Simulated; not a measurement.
According to PBE+D3(BJ) in a plane-wave PAW code, Se in the trigonal Se type structure (P3_121) relaxes to a = 4.066 Å, c = 5.130 Å. Se has 2 nearest neighbours from 2.44 Å (bent).

It is gapped at this level: 0.47 eV (indirect). The valence maximum lies on the L–H line, 77 % of the way from L and the conduction minimum at H (2 equivalent valleys).

An equation-of-state fit gives a bulk modulus of 223 kbar. The relaxed-ion elastic constants in GPa are C11 = 35.4, C12 = 9.3, C13 = 26.8, C14 = 12.7, C33 = 98.0, C44 = 36.8. The elastic constants imply a Debye temperature near 213 K.

Measured, for comparison: gap (eV) 1.95 [optical gap; temperature not stated; as given in Hadeel Moustafa, Jiban Kangsabanik, Fabian Bertoldo et al., Physical Review Materials (2024), arXiv:2306.05092] against 0.47 (no spin–orbit coupling). The calculation is for a static lattice.

Symmetry was held in the PBE+D3(BJ) relaxation. Scalar-relativistic: spin–orbit coupling is off unless named, which matters more the heavier the elements.

Potentials: the later of the program's two PAW sets.
